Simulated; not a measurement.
# BNH (quartet): correlated methods under varied settings at scale of all distances = 1.970, part 2 of 2

Gaussian basis; the settings change from run to run. Earlier steps stand in the parts before.

**5. HF/6-31G**

Input file in.yaml:

```yaml
crystal:
  periodic: [false, false, false]
  atoms:
    - {symbol: B, position_ang: [0.000000, 0.157111, 1.701637]}
    - {symbol: N, position_ang: [0.000000, -0.231706, -1.158216]}
    - {symbol: H, position_ang: [0.000000, 1.534718, -2.156497]}
basis:
  gaussian: {orbitals: 6-31G}
magnetization: {spin_polarized: true, initial_magnetization: 3}
hamiltonian: {xc: hf, pseudopotentials: {relativity: none}}
output: {forces: true, orbitals: {seedname: orbitals}}
```

On the command line:

```sh
$ dft run in.yaml --threads 1 --pin off --events-out ev --progress --plain --max-ram 2393MiB
```

Output (excerpt; [...] marks lines left out):

```text
Functional definition: HF
  name "HF"
  cite "Fock, Z. Phys. 61, 126 (1930) doi:10.1007/BF01340294"
  parent pbe
[...]
290 factors; integrals over basis functions are off by at most 2.1e-4 eV
[...]
mean field -2160.62153836 eV, -79.4013770129 hartree, gradient 4.6e-10 eV, S^2 4.646416; 9 other end points of the search recorded, 0 dependent functions left out
[...]
reference -2160.62153836 eV, -79.4013770129 hartree; 8, 5 occupied and 12, 15 virtual orbitals, 290 factors
Total energy: -2160.62153836 eV, -79.4013770129 hartree
Atom 0 at     0.000000     0.157111     1.701637 Å, force     0.000000     0.021293     0.151968 eV/Å
Atom 1 at     0.000000    -0.231706    -1.158216 Å, force     0.000000     0.036357    -0.185571 eV/Å
Atom 2 at     0.000000     1.534718    -2.156497 Å, force    -0.000000    -0.057650     0.033603 eV/Å
Dipole moment:     0.000000     0.013399    -0.029133 e Å
```

It took 0.6 s on 1 thread of Arm Neoverse V1, shared host.

From the report: ⟨S²⟩ of the determinant 4.646 (pure quartet: 3.75). The determinant is far from a pure spin state, so its energy mixes those of several spin states (harmless only where they are near-degenerate, as at dissociation).

**6. BCCD on ROHF/6-31G**

Input file in.yaml:

```yaml
crystal:
  periodic: [false, false, false]
  atoms:
    - {symbol: B, position_ang: [0.000000, 0.157111, 1.701637]}
    - {symbol: N, position_ang: [0.000000, -0.231706, -1.158216]}
    - {symbol: H, position_ang: [0.000000, 1.534718, -2.156497]}
basis:
  gaussian: {orbitals: 6-31G}
magnetization: {spin_polarized: false, initial_magnetization: 3}
correlation: {method: bccd, electrons: all, diis_vectors: 4}
output: {forces: true}
```

Same command.

Output (excerpt; [...] marks lines left out):

```text
Functional definition: HF
  name "HF"
  cite "Fock, Z. Phys. 61, 126 (1930) doi:10.1007/BF01340294"
  parent pbe
[...]
290 factors; integrals over basis functions are off by at most 2.1e-4 eV
[...]
mean field -2157.68428676 eV, -79.2934350074 hartree, gradient 3.8e-6 eV, S^2 3.750000; 32 other end points of the search recorded, 0 dependent functions left out
[...]
determinant -2157.68428676 eV, -79.2934350074 hartree, with singles and doubles -2162.95115619 eV, -79.4869888889 hartree
determinant -2157.68400807 eV, -79.2934247657 hartree, with singles and doubles -2162.95055742 eV, -79.4869668848 hartree
determinant -2157.48633695 eV, -79.2861604862 hartree, with singles and doubles -2162.51167654 eV, -79.4708383097 hartree
determinant -2157.15480183 eV, -79.2739767950 hartree, with singles and doubles -2162.44405654 eV, -79.4683533205 hartree
[...]
determinant -2157.35403972 eV, -79.2812986526 hartree, with singles and doubles -2162.97704377 eV, -79.4879402401 hartree
unrestricted determinant -2160.62153836 eV, -79.4013770129 hartree, S^2 4.6464
reference -2157.68428676 eV, -79.2934350074 hartree; 8, 5 occupied and 12, 15 virtual orbitals, 290 factors
second order -3.18877601 eV of doubles, -0.07332808 eV of singles
cycle   1  -5.35741822 eV  change   -6.7e-2 eV  update   3.8e-2
[...]
cycle  61  -5.32877793 eV  change   -1.6e-9 eV  update   1.1e-9
WARN: these amplitudes may be one of several solutions (largest doubles amplitude 0.19, level shift 2.71 eV)
[...]
Total energy: -2163.01306469 eV, -79.4892639844 hartree
Atom 0 at     0.000000     0.157111     1.701637 Å, force    -0.000000     0.014337     0.087559 eV/Å
Atom 1 at     0.000000    -0.231706    -1.158216 Å, force     0.000000     0.862763    -0.587185 eV/Å
Atom 2 at     0.000000     1.534718    -2.156497 Å, force    -0.000000    -0.877101     0.499626 eV/Å
Dipole moment:    -0.000000     0.036435    -0.055454 e Å
```

It took 7 s on 1 thread of Arm Neoverse V1, shared host.

From the report: correlation -5.3288 eV; largest double amplitude 0.19. The report flags that the cluster equations may have other roots.

**7. MP2 on ROHF/6-31G***

Edit in.yaml of step 6 so:

```diff
@@ -7,5 +7,4 @@
 basis:
-  gaussian: {orbitals: 6-31G}
+  gaussian: {orbitals: "6-31G*"}
 magnetization: {spin_polarized: false, initial_magnetization: 3}
-correlation: {method: bccd, electrons: all, diis_vectors: 4}
-output: {forces: true}
+correlation: {method: mp2, electrons: valence}
```

The command is unchanged.

Output (excerpt; [...] marks lines left out):

```text
Functional definition: HF
  name "HF"
  cite "Fock, Z. Phys. 61, 126 (1930) doi:10.1007/BF01340294"
  parent pbe
[...]
309 factors; integrals over basis functions are off by at most 5.4e-4 eV
[...]
mean field -2157.72597701 eV, -79.2949670960 hartree, gradient 2.4e-10 eV, S^2 3.750000; 18 other end points of the search recorded, 0 dependent functions left out
[...]
unrestricted determinant -2160.21843774 eV, -79.3865633382 hartree, S^2 4.6948
2 core orbitals not correlated: weight in the atoms' cores, before any rotation towards them, 1.000 or more for the frozen orbitals, at most 0.000 for the correlated occupied ones
reference -2157.72597701 eV, -79.2949670960 hartree; 6, 3 occupied and 24, 27 virtual orbitals, 309 factors
second order -4.71078977 eV of doubles, -0.18065222 eV of singles
Total energy: -2162.61741900 eV, -79.4747242736 hartree
```

Wall time 1.4 s (1 thread of Arm Neoverse V1, shared host).

**8. MP2 on ROHF/6-31G**

Edit in.yaml of step 7 so:

```diff
@@ -7,4 +7,5 @@
 basis:
-  gaussian: {orbitals: "6-31G*"}
+  gaussian: {orbitals: 6-31G}
 magnetization: {spin_polarized: false, initial_magnetization: 3}
-correlation: {method: mp2, electrons: valence}
+correlation: {method: mp2, electrons: outside_noble_gas}
+output: {forces: true}
```

Launched as before.

Output (excerpt; [...] marks lines left out):

```text
Functional definition: HF
  name "HF"
  cite "Fock, Z. Phys. 61, 126 (1930) doi:10.1007/BF01340294"
  parent pbe
[...]
290 factors; integrals over basis functions are off by at most 2.1e-4 eV
[...]
mean field -2157.68428676 eV, -79.2934350074 hartree, gradient 3.8e-6 eV, S^2 3.750000; 17 other end points of the search recorded, 0 dependent functions left out
[...]
unrestricted determinant -2160.13217716 eV, -79.3833933203 hartree, S^2 4.6895
2 core orbitals not correlated: weight in the atoms' cores, before any rotation towards them, 1.000 or more for the frozen orbitals, at most 0.000 for the correlated occupied ones
reference -2157.68428676 eV, -79.2934350074 hartree; 6, 3 occupied and 12, 15 virtual orbitals, 290 factors
second order -3.12869795 eV of doubles, -0.07223035 eV of singles
[...]
Total energy: -2160.88521505 eV, -79.4110669527 hartree
Atom 0 at     0.000000     0.157111     1.701637 Å, force    -0.000000     0.004664     0.033765 eV/Å
Atom 1 at     0.000000    -0.231706    -1.158216 Å, force     0.000000     2.632128    -1.524046 eV/Å
Atom 2 at     0.000000     1.534718    -2.156497 Å, force    -0.000000    -2.636792     1.490281 eV/Å
Dipole moment:    -0.000000     0.134310    -0.120877 e Å
```

Run time: 0.69 s. Hardware: 1 thread of Arm Neoverse V1, shared host.

**9. BCCD on ROHF/cc-pVDZ**

Edit in.yaml of step 8 so:

```diff
@@ -7,5 +7,6 @@
 basis:
-  gaussian: {orbitals: 6-31G}
+  gaussian: {orbitals: cc-pVDZ}
 magnetization: {spin_polarized: false, initial_magnetization: 3}
-correlation: {method: mp2, electrons: outside_noble_gas}
+correlation: {method: bccd, electrons: all}
+accuracy: high
 output: {forces: true}
```

Launched as before.

Output (excerpt; [...] marks lines left out):

```text
Functional definition: HF
  name "HF"
  cite "Fock, Z. Phys. 61, 126 (1930) doi:10.1007/BF01340294"
  parent pbe
[...]
625 factors; integrals over basis functions are off by at most 2.1e-9 eV
[...]
mean field -2158.15436379 eV, -79.3107100198 hartree, gradient 1.5e-8 eV, S^2 3.750000; 29 other end points of the search recorded, 0 dependent functions left out
[...]
determinant -2158.15436379 eV, -79.3107100198 hartree, with singles and doubles -2165.10353741 eV, -79.5660874401 hartree
determinant -2158.15253343 eV, -79.3106427551 hartree, with singles and doubles -2165.29717171 eV, -79.5732033692 hartree
determinant -2157.94250377 eV, -79.3029243076 hartree, with singles and doubles -2165.05013178 eV, -79.5641248191 hartree
determinant -2157.54525598 eV, -79.2883257204 hartree, with singles and doubles -2164.08966983 eV, -79.5288284934 hartree
[...]
determinant -2157.78920187 eV, -79.2972905666 hartree, with singles and doubles -2165.29604867 eV, -79.5731620984 hartree
unrestricted determinant -2161.10240226 eV, -79.4190484354 hartree, S^2 4.6498
reference -2158.15436379 eV, -79.3107100198 hartree; 8, 5 occupied and 25, 28 virtual orbitals, 625 factors
second order -4.81978864 eV of doubles, -0.19282794 eV of singles
cycle   1  -7.23465100 eV  change   -9.0e-2 eV  update   4.9e-2
[...]
cycle  41  -7.24047557 eV  change   2.0e-10 eV  update   1.2e-9
WARN: these amplitudes may be one of several solutions (largest doubles amplitude 0.11, level shift 1.93 eV)
[...]
Total energy: -2165.39483936 eV, -79.5767925892 hartree
Atom 0 at     0.000000     0.157111     1.701637 Å, force    -0.000000     0.012376     0.075904 eV/Å
Atom 1 at     0.000000    -0.231706    -1.158216 Å, force     0.000000     0.905538    -0.597985 eV/Å
Atom 2 at     0.000000     1.534718    -2.156497 Å, force     0.000000    -0.917914     0.522081 eV/Å
Dipole moment:    -0.000000     0.022688    -0.064678 e Å
```

Run time: 23 s. Hardware: 1 thread of Arm Neoverse V1, shared host.

From the report: correlation -7.2405 eV; largest double amplitude 0.11. The report flags that the cluster equations may have other roots.

**10. CCSD(T) on ROHF/def2-SVPD**

Edit in.yaml of step 9 so:

```diff
@@ -7,6 +7,5 @@
 basis:
-  gaussian: {orbitals: cc-pVDZ}
+  gaussian: {orbitals: def2-SVPD}
 magnetization: {spin_polarized: false, initial_magnetization: 3}
-correlation: {method: bccd, electrons: all}
-accuracy: high
+correlation: {method: ccsd_t, electrons: all}
 output: {forces: true}
```

Launched as before.

Output (excerpt; [...] marks lines left out):

```text
Functional definition: HF
  name "HF"
  cite "Fock, Z. Phys. 61, 126 (1930) doi:10.1007/BF01340294"
  parent pbe
[...]
472 factors; integrals over basis functions are off by at most 4.1e-4 eV
[...]
mean field -2155.88596775 eV, -79.2273480027 hartree, gradient 2.3e-6 eV, S^2 3.750000; 33 other end points of the search recorded, 0 dependent functions left out
[...]
determinant -2155.88596775 eV, -79.2273480027 hartree, with singles and doubles -2163.25862727 eV, -79.4982882429 hartree
determinant -2155.88356592 eV, -79.2272597374 hartree, with singles and doubles -2163.25892998 eV, -79.4982993671 hartree
determinant -2155.67205533 eV, -79.2194868665 hartree, with singles and doubles -2163.02512816 eV, -79.4897073086 hartree
determinant -2155.32927878 eV, -79.2068900605 hartree, with singles and doubles -2162.49082859 eV, -79.4700721617 hartree
[...]
determinant -2155.48849000 eV, -79.2127409649 hartree, with singles and doubles -2163.25535234 eV, -79.4981678914 hartree
unrestricted determinant -2158.85134005 eV, -79.3363234248 hartree, S^2 4.6586
reference -2155.88356592 eV, -79.2272597374 hartree; 8, 5 occupied and 40, 43 virtual orbitals, 472 factors
second order -5.09181988 eV of doubles, -0.20345951 eV of singles
cycle   1  -6.13292630 eV  change    -1.1e0 eV  update   1.3e-1
[...]
cycle  34  -7.37538926 eV  change    1.1e-6 eV  update   1.3e-6
perturbative correction -0.26493804 eV, -0.0097362935 hartree
WARN: these amplitudes may be one of several solutions (largest doubles amplitude 0.28, level shift 1.22 eV)
[...]
Total energy: -2163.52389323 eV, -79.5080365870 hartree
Atom 0 at     0.000000     0.157111     1.701637 Å, force     0.000000     0.005593     0.023663 eV/Å
Atom 1 at     0.000000    -0.231706    -1.158216 Å, force    -0.000000     1.161841    -0.687275 eV/Å
Atom 2 at     0.000000     1.534718    -2.156497 Å, force     0.000000    -1.167434     0.663612 eV/Å
Dipole moment:     0.000000     0.044495    -0.067287 e Å
```

It took 43 s on 1 thread of Arm Neoverse V1, shared host.

From the report: correlation -7.6403 eV; T1 0.092; largest double amplitude 0.28. The report flags that the cluster equations may have other roots.

**11. All runs side by side**

Where basis and cores are those of an earlier FCI/6-31G run (-2163.0627 eV), and the state is the same kind, the miss against it is given. † marks a result that the program doubts.

| level | correlated | functions | energy (eV) | from FCI (meV) | time |
| --- | --- | --- | --- | --- | --- |
| MRCISD+Q(5,4)/6-31G † | all | 20 | -2163.7243 |  | 4.4 s |
| CCSD(T)/6-31G (on r2SCAN orbitals) | all | 20 | -2163.0769 |  | 17 s |
| CASSCF(5,7)/6-31G |  | 20 | -2160.9457 | 2117.0 | 3.6 s |
| HF/6-31G |  | 20 | -2160.6215 |  | 0.6 s |
| BCCD on ROHF/6-31G † | all | 20 | -2163.0131 |  | 7 s |
| MP2 on ROHF/6-31G* | valence | 32 | -2162.6174 |  | 1.4 s |
| MP2 on ROHF/6-31G | outside noble gas | 20 | -2160.8852 | 2177.5 | 0.69 s |
| BCCD on ROHF/cc-pVDZ † | all | 33 | -2165.3948 |  | 23 s |
| CCSD(T) on ROHF/def2-SVPD † | all | 48 | -2163.5239 |  | 43 s |

**12. Summary of results**

The summary covers parts 1 to 2.

```
quantity                              value
    runs                                  9
quickest                    HF/6-31G, 0.6 s
 slowest  CCSD(T) on ROHF/def2-SVPD †, 43 s
```

**Reading.** Total energies in different bases, with other cores or another treatment of relativity can't be set against each other. CCSD(T) on ROHF/def2-SVPD † took 71 times as long as HF/6-31G; the jobs differ in more than the method. Hartree-Fock, CASSCF and CASCI lack dynamic correlation by design.
